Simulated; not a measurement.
# Al₂H₂ (triplet): correlated methods under varied settings at distance Al1–H3 = 1.261 Å

Aim: run Al₂H₂ (triplet) at one geometry under a spread of methods and options, and see what each costs and gives.

Program: an electronic-structure code, Gaussian basis. Level of theory: the settings change from run to run. These are calculated values, not measurements.

17 further runs of the same task are left out: 15 that didn't finish, 2 set aside as unsound or not needed.

**1. The geometry**

The geometry derives from a PBE0/def2-TZVP stationary point (not a proven minimum). One bond is set to the value named and the two fragments are kept rigid.

4 atoms, charge 0, spin multiplicity 3.

Atoms are counted from 1 here; the program's logs count them from 0.

Bond lengths: Al1–Al2 2.545 Å, Al1–H3 1.261 Å, Al1–H4 1.589 Å. Angles: Al2–Al1–H3 116.8°, Al2–Al1–H4 116.8°, H3–Al1–H4 126.5°.

**2. CISDT/6-31G**

File in.yaml:

```yaml
crystal:
  periodic: [false, false, false]
  atoms:
    - {symbol: Al, position_ang: [0.000000, 0.005267, -1.203615]}
    - {symbol: Al, position_ang: [0.000000, 0.005267, 1.341485]}
    - {symbol: H, position_ang: [0.000000, 1.131133, -1.771548]}
    - {symbol: H, position_ang: [0.000000, -1.413133, -1.919115]}
basis:
  gaussian: {orbitals: 6-31G}
magnetization: {spin_polarized: false, initial_magnetization: 2}
correlation: {active_space: {ras: {orbitals: [3, 2, 15], electrons: 8, max_holes: 3, max_particles: 3}, fixed_orbitals: true}}
```

Started as:

```
$ dft run in.yaml --threads 1 --pin off --events-out ev --progress --plain --max-ram 2393MiB
```

Standard output:

```text
Functional definition: HF
  name "HF"
  cite "Fock, Z. Phys. 61, 126 (1930) doi:10.1007/BF01340294"
  parent pbe
  exchange = exact_x
  correlation = 0
340 factors; integrals over basis functions are off by at most 1.6e-4 eV
mean field evaluation 1: about -13191.9221 eV, gradient 7.1e0 eV
mean field evaluation 2: about -13191.9311 eV, gradient 7.1e0 eV
mean field evaluation 4: about -13192.7368 eV, gradient 1.2e0 eV
mean field evaluation 8: about -13192.8654 eV, gradient 1.4e-1 eV
mean field evaluation 16: about -13192.3750 eV, gradient 3.7e-1 eV
mean field evaluation 32: about -13192.8221 eV, gradient 6.0e-1 eV
mean field -13192.86590454 eV, -484.8288795462 hartree, gradient 2.9e-6 eV, S^2 2.000000; 6 other end points of the search recorded, 0 dependent functions left out
reference -13192.86590454 eV, -484.8288795462 hartree; 15, 13 occupied and 15, 17 virtual orbitals, 340 factors
state -13194.97656099 eV, -484.9064447402 hartree
Total energy: -13194.97656099 eV, -484.9064447402 hartree
```

Run time: 1.3 s. Hardware: 1 thread of Intel Xeon 6975P-C, shared host.

From the report: 142,588 determinants.

**3. NEVPT2(10,8)/6-31G**

File in.yaml:

```yaml
crystal:
  periodic: [false, false, false]
  atoms:
    - {symbol: Al, position_ang: [0.000000, 0.005267, -1.203615]}
    - {symbol: Al, position_ang: [0.000000, 0.005267, 1.341485]}
    - {symbol: H, position_ang: [0.000000, 1.131133, -1.771548]}
    - {symbol: H, position_ang: [0.000000, -1.413133, -1.919115]}
basis:
  gaussian: {orbitals: 6-31G, fitting: {mean_field: def2-universal-jkfit}}
magnetization: {spin_polarized: false, initial_magnetization: 2}
correlation: {method: sc_nevpt2, electrons: all, active_space: {window: {electrons: 10, orbitals: 8}, states: [{multiplicity: 3, weights: [0.5, 1]}]}}
scf: {lower_state_search: light}
output: {forces: true}
```

Launched as before.

Standard output (excerpt; [...] marks lines left out):

```text
Functional definition: HF
  name "HF"
  cite "Fock, Z. Phys. 61, 126 (1930) doi:10.1007/BF01340294"
  parent pbe
[...]
292 factors; integrals over basis functions are off by at most 9.6e-2 eV
[...]
mean field -13192.86592926 eV, -484.8288804547 hartree, gradient 1.0e-6 eV, S^2 2.000000; 6 other end points of the search recorded, 0 dependent functions left out
reference -13192.86592926 eV, -484.8288804547 hartree; 15, 13 occupied and 15, 17 virtual orbitals, 292 factors
state -13193.27045594 eV, -484.8437465359 hartree
state -13192.76526537 eV, -484.8251811248 hartree
state -13193.27045594 eV, -484.8437465359 hartree; corrected -13194.42347067 eV, -484.8861190457 hartree
state -13192.76526537 eV, -484.8251811248 hartree; corrected -13193.81519153 eV, -484.8637651996 hartree
WARN: 1 active orbitals are nearly empty or full. The corrections depend on them more than the energy does, and are more stable in an active space without them
[...]
Total energy: -13194.01795124 eV, -484.8712164816 hartree
Atom 0 at     0.000000     0.005267    -1.203615 Å, force     0.000000    -7.937325     3.873616 eV/Å
Atom 1 at     0.000000     0.005267     1.341485 Å, force    -0.000000    -0.005668     0.789906 eV/Å
Atom 2 at     0.000000     1.131133    -1.771548 Å, force    -0.000000     8.160234    -4.365973 eV/Å
Atom 3 at     0.000000    -1.413133    -1.919115 Å, force    -0.000000    -0.217240    -0.297549 eV/Å
Dipole moment:    -0.000000     0.090673    -0.145424 e Å
```

It took 11 s on 1 thread of Intel Xeon 6975P-C, shared host.

From the report: 1,470 determinants; active occupations (of the averaged states) 2.00, 2.00, 2.00, 1.96, 1.00, 0.68, 0.35, 0.02. The report marks this result as in doubt.

**4. CCSDT(Q)/B/6-31G***

File in.yaml:

```yaml
crystal:
  periodic: [false, false, false]
  atoms:
    - {symbol: Al, position_ang: [0.000000, 0.005267, -1.203615]}
    - {symbol: Al, position_ang: [0.000000, 0.005267, 1.341485]}
    - {symbol: H, position_ang: [0.000000, 1.131133, -1.771548]}
    - {symbol: H, position_ang: [0.000000, -1.413133, -1.919115]}
basis:
  gaussian: {orbitals: "6-31G*"}
magnetization: {spin_polarized: false, initial_magnetization: 2}
hamiltonian: {xc: {name: PBE0}}
correlation: {method: ccsdt_q_b, electrons: outside_noble_gas}
```

Launched as before.

Standard output (excerpt; [...] marks lines left out):

```text
Functional definition: PBE0
  name "PBE0"
  cite "Adamo & Barone, J. Chem. Phys. 110, 6158 (1999) doi:10.1063/1.478522"
  cite "Perdew, Burke & Ernzerhof, Phys. Rev. Lett. 77, 3865 (1996) doi:10.1103/PhysRevLett.77.3865"
  parent pbe
[...]
712 factors; integrals over basis functions are off by at most 2.4e-7 eV
[...]
mean field -13215.66833187 eV, -485.6668532943 hartree, gradient 6.9e-6 eV, S^2 2.000000; 3 other end points of the search recorded, 0 dependent functions left out
[...]
10 core orbitals not correlated: weight in the atoms' cores, before any rotation towards them, 1.000 or more for the frozen orbitals, at most 0.000 for the correlated occupied ones
reference -13193.32666345 eV, -484.8458121237 hartree; 5, 3 occupied and 27, 29 virtual orbitals, 712 factors
second order -2.43478760 eV of doubles, -0.16937228 eV of singles
cycle   1  -3.06149346 eV  change   -4.6e-1 eV  update   7.1e-2
[...]
cycle  17  -3.38854974 eV  change    4.5e-7 eV  update   6.1e-7
perturbative correction -0.00470053 eV, -0.0001727415 hartree
Total energy: -13196.71991372 eV, -484.9705117712 hartree
```

Run time: 8.5 s. Hardware: 1 thread of Intel Xeon 6975P-C, shared host.

From the report: correlation -3.3933 eV; T1 0.019; largest double amplitude 0.09. The orbitals are Kohn-Sham ones, so correlation energy and T1 don't compare with those on Hartree-Fock orbitals.

**5. CCSDT on UHF/6-31G**

File in.yaml:

```yaml
crystal:
  periodic: [false, false, false]
  atoms:
    - {symbol: Al, position_ang: [0.000000, 0.005267, -1.203615]}
    - {symbol: Al, position_ang: [0.000000, 0.005267, 1.341485]}
    - {symbol: H, position_ang: [0.000000, 1.131133, -1.771548]}
    - {symbol: H, position_ang: [0.000000, -1.413133, -1.919115]}
basis:
  gaussian: {orbitals: 6-31G}
magnetization: {spin_polarized: true, initial_magnetization: 2}
correlation: {method: ccsdt, electrons: valence, diis_vectors: 1}
output: {forces: true}
```

Launched as before.

Standard output (excerpt; [...] marks lines left out):

```text
Functional definition: HF
  name "HF"
  cite "Fock, Z. Phys. 61, 126 (1930) doi:10.1007/BF01340294"
  parent pbe
[...]
611 factors; integrals over basis functions are off by at most 1.4e-7 eV
[...]
mean field -13192.90764171 eV, -484.8304133590 hartree, gradient 1.4e-6 eV, S^2 2.008899; 9 other end points of the search recorded, 0 dependent functions left out
determinant -13192.90764171 eV, -484.8304133590 hartree, with singles and doubles -13194.98278629 eV, -484.9066735156 hartree
determinant -13192.39396208 eV, -484.8115359805 hartree, with singles and doubles -13194.26209695 eV, -484.8801886708 hartree
determinant -13191.12657998 eV, -484.7649605477 hartree, with singles and doubles -13193.18664668 eV, -484.8406666023 hartree
determinant -13190.17005402 eV, -484.7298088668 hartree, with singles and doubles -13192.57735770 eV, -484.8182756455 hartree
[...]
10 core orbitals not correlated: weight in the atoms' cores, before any rotation towards them, 1.000 or more for the frozen orbitals, at most 0.000 for the correlated occupied ones
reference -13192.90764171 eV, -484.8304133590 hartree; 5, 3 occupied and 15, 17 virtual orbitals, 611 factors
second order -1.40410933 eV of doubles, -0.00000000 eV of singles
cycle   1  -1.80012568 eV  change   -4.0e-1 eV  update   7.3e-2
[...]
cycle  31  -2.14132896 eV  change   -6.0e-9 eV  update   2.4e-7
[...]
Total energy: -13195.04897068 eV, -484.9091057470 hartree
Atom 0 at     0.000000     0.005267    -1.203615 Å, force    -0.000000    -7.712679     3.870215 eV/Å
Atom 1 at     0.000000     0.005267     1.341485 Å, force     0.000000    -0.034726     0.427184 eV/Å
Atom 2 at     0.000000     1.131133    -1.771548 Å, force    -0.000000     8.251361    -4.130641 eV/Å
Atom 3 at     0.000000    -1.413133    -1.919115 Å, force    -0.000000    -0.503957    -0.166757 eV/Å
Dipole moment:     0.000000     0.083893     0.238566 e Å
```

Wall time 5.5 s (1 thread of Intel Xeon 6975P-C, shared host).

From the report: ⟨S²⟩ of the determinant 2.009 (pure triplet: 2.00); correlation -2.1413 eV; T1 0.038; largest double amplitude 0.10.

**6. The runs in one table**

Where basis and cores are those of an earlier FCI/6-31G run (-13195.0522 eV), and the state is the same kind, the miss against it is given. † marks a result that the program doubts.

| level | correlated | functions | energy (eV) | from FCI (meV) | time |
| --- | --- | --- | --- | --- | --- |
| CISDT/6-31G | outside noble gas | 30 | -13194.9766 | 75.6 | 1.3 s |
| NEVPT2(10,8)/6-31G (mean of several states) † | all | 30 | -13194.0180 |  | 11 s |
| CCSDT(Q)/B/6-31G* (on PBE0 orbitals) | outside noble gas | 42 | -13196.7199 |  | 8.5 s |
| CCSDT on UHF/6-31G | valence | 30 | -13195.0490 | 3.2 | 5.5 s |

**7. Outcome**

| quantity | value |
| --- | --- |
| runs | 4 |
| quickest | CISDT/6-31G, 1.3 s |
| slowest | NEVPT2(10,8)/6-31G (mean of several states) †, 11 s |

In words: Total energies in different bases, with other cores or another treatment of relativity can't be set against each other. NEVPT2(10,8)/6-31G (mean of several states) † took 8 times as long as CISDT/6-31G; the jobs differ in more than the method. Among the correlated runs with a miss given, it spans +3 to +76 meV.
